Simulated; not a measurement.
System: rock-salt LiBr. Method: PBE0 (plane waves, PAW).

Numerical settings: plane-wave cutoff 500 eV, 8×8×8 k mesh, gaussian smearing 0.02 eV, scalar-relativistic PAW data made under PBE.

The cell is the one relaxed with r²SCAN: a = b = c = 5.479 Å, α = β = γ = 90.00°.

**Question.** What does this level give for the band gap?

**Answer.** 
* **band gap**: 6.90 eV (on the SCF k mesh)

Measured, for comparison: band gap 7.6 eV (temperature not stated, no zero-point or thermal correction; as tabulated in Abedi et al. (2022), arXiv:2211.14644).

Spin–orbit coupling is not included.

Computed values are for the static lattice.
